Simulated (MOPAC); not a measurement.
Input for MOPAC: AM1 on AlCl, a point of a bond scan (R = 2.592 Å).

```
AM1 1SCF PRECISE CHARGE=0 THREADS=1
AlCl

Al    -0.00000000 1    -0.00000000 1    -1.22410432 1
Cl     0.00000000 1     0.00000000 1     1.36811660 1
```

Program output:

```
*******************************************************************************
 **                                                                           **
 **                              MOPAC v23.2.5                                **
 **                                                                           **
 *******************************************************************************
 ** MOPAC's Digital Object Identifier: https://doi.org/10.5281/zenodo.6511958 **
 **                                                                           **
 ** Please cite the open-source release paper for use of this MOPAC version:  **
 ** J. E. Moussa and J. J. P. Stewart (2026)                                  **
 ** MOPAC: An open-source semiempirical molecular orbital program             **
 ** J. Open Source Softw., 11(119), 8025, https://doi.org/10.21105/joss.08025 **
 *******************************************************************************

                              AM1 CALCULATION RESULTS

 *******************************************************************************
 *  AM1        - The AM1 Hamiltonian to be used
 *
 *
 *
 *                 CHARGE ON SYSTEM = 0
 *
 *
 *
 *  PRECISE    - TIGHTER CRITERIA TO BE USED
 *  1SCF       - DO 1 SCF AND THEN STOP
 *  THREADS=1  - MULTI-THREADING NOT USED
 *  T=         - A TIME OF 172800.0 SECONDS REQUESTED
 *  DUMP=N     - RESTART FILE WRITTEN EVERY 7200.0 SECONDS REQUESTED
 *******************************************************************************
AM1 1SCF PRECISE CHARGE=0 THREADS=1
 AlCl

   ATOM   CHEMICAL          X               Y               Z
  NUMBER   SYMBOL      (ANGSTROMS)     (ANGSTROMS)     (ANGSTROMS)

     1      Al         -0.00000000  *  -0.00000000  *  -1.22410432  *
     2      Cl          0.00000000  *   0.00000000  *   1.36811660  *



          CARTESIAN COORDINATES

    NO.       ATOM           X           Y           Z

     1        Al         -0.0000     -0.0000     -1.2241
     2        Cl          0.0000      0.0000      1.3681

 Al: (AM1): M. J. S. Dewar, A. J. Holder, Organometallics, 9, 508-511 (1990).
 Cl: (AM1): M.J.S. DEWAR AND E. G. ZOEBISCH, THEOCHEM, 180, 1 (1988).

           Empirical Formula: Al Cl  =     2 atoms



      MOLECULAR POINT GROUP   :   C*v


      RHF CALCULATION, NO. OF DOUBLY OCCUPIED LEVELS = 5


 -------------------------------------------------------------------------------
 AM1 1SCF PRECISE CHARGE=0 THREADS=1
 AlCl



     1SCF WAS SPECIFIED, SO BFGS WAS NOT USED
     SCF FIELD WAS ACHIEVED


                              AM1 CALCULATION
                                                       MOPAC v23.2.5 Linux




          FINAL HEAT OF FORMATION =          7.29336 KCAL/MOL =      30.51540 KJ/MOL


          COSMO AREA              =         98.60 SQUARE ANGSTROMS
          COSMO VOLUME            =         85.09 CUBIC ANGSTROMS

          IONIZATION POTENTIAL    =          9.574526 EV
          HOMO LUMO ENERGIES (EV) =         -9.575 -0.998
          NO. OF FILLED LEVELS    =          5
          MOLECULAR WEIGHT        =         62.4345         POINT GROUP:  C*v

          MOLECULAR DIMENSIONS (Angstroms)

            Atom       Atom       Distance
           Cl     2   Al     1     2.59222
           Cl     2   Al     1     0.00000
           Al     1   Cl     2     0.00000


          SCF CALCULATIONS        =          1





   ATOM   CHEMICAL          X               Y               Z
  NUMBER   SYMBOL      (ANGSTROMS)     (ANGSTROMS)     (ANGSTROMS)

     1      Al         -0.00000000  *  -0.00000000  *  -1.22410432  *
     2      Cl          0.00000000  *   0.00000000  *   1.36811660  *

                             CARTESIAN COORDINATES

   1   Al       -0.000000000    -0.000000000    -1.224104320
   2   Cl        0.000000000     0.000000000     1.368116600


           Empirical Formula: Al Cl  =     2 atoms



      MOLECULAR POINT GROUP   :   C*v


                  EIGENVALUES
 -33.64991 -12.51782 -10.42289 -10.42289  -9.57453  -0.99813  -0.99813   0.32935


              NET ATOMIC CHARGES AND DIPOLE CONTRIBUTIONS

  ATOM NO.   TYPE          CHARGE      No. of ELECS.   s-Pop       p-Pop
    1         Al           0.542596        2.4574     1.94050     0.51691
    2         Cl          -0.542596        7.5426     1.99352     5.54908
 DIPOLE           X         Y         Z       TOTAL
 POINT-CHG.     0.000     0.000    -6.756     6.756
 HYBRID         0.000     0.000     2.040     2.040
 SUM            0.000     0.000    -4.716     4.716


          ATOMIC ORBITAL ELECTRON POPULATIONS

     Atom    s        px        py        pz
    1 Al   1.94050   0.03868   0.03868   0.43954
    2 Cl   1.99352   1.96132   1.96132   1.62644

 **********************
 *                    *
 * JOB ENDED NORMALLY *
 *                    *
 **********************




 == MOPAC DONE ==
```

The run finished.

Cost: about 0.03 core-seconds (a rough figure).
